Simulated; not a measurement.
Mg₂Si (fluorite or antifluorite type): measured values beside static-lattice DFT from the program (plane waves, PAW), each functional on its own relaxed cell.

Basis and source of the measured values:
- B₀: temperature not stated; sources disagree; as given in M. Råsander, M. A. Moram, The Journal of Chemical Physics (2015), arXiv:1505.02379
- gap: indirect, Γ–X; temperature not stated; as given in Byungki Ryu, Sungjin Park, Eun-Ae Choi et al., Journal of the Korean Physical Society (2019), arXiv:1905.06140
- C11, C12, C44: temperature not stated; as given in M. Råsander, M. A. Moram, The Journal of Chemical Physics (2015), arXiv:1505.02379
- ΔH_f: room temperature; 298 K; as given in Amanda Wang, Ryan Kingsbury, Matthew McDermott et al., Scientific Reports (2021), doi:10.1038/s41598-021-94550-5

| quantity | measured | HSE06 | PBE |
|---|---|---|---|
| B₀ (GPa) | 55.0 | 58.1 | (withheld) |
| gap (eV) | 0.77 | 0.56 | (withheld) |
| C11 (GPa) | 121 | – | (withheld) |
| C12 (GPa) | 22.0 | – | (withheld) |
| C44 (GPa) | 46.0 | – | (withheld) |
| ΔH_f (eV/atom) | -0.27 | – | (withheld) |

Complete the blanks.


- B₀ (GPa), PBE: 54.1
- gap (eV), PBE: 0.22
- C11 (GPa), PBE: 116
- C12 (GPa), PBE: 23.1
- C44 (GPa), PBE: 44.8
- ΔH_f (eV/atom), PBE: -0.16

Where the basis is not the static lattice, differences also hold thermal and zero-point effects, which the calculations leave out.

All cells were relaxed under the symmetry of their starts (and spin orders); stability against distortions was not tested throughout.

Potentials: the later of the program's two PAW sets.

The program is a plane-wave DFT code.

Formation energies count from the lowest solids of the elements computed at the same level, not from gases.
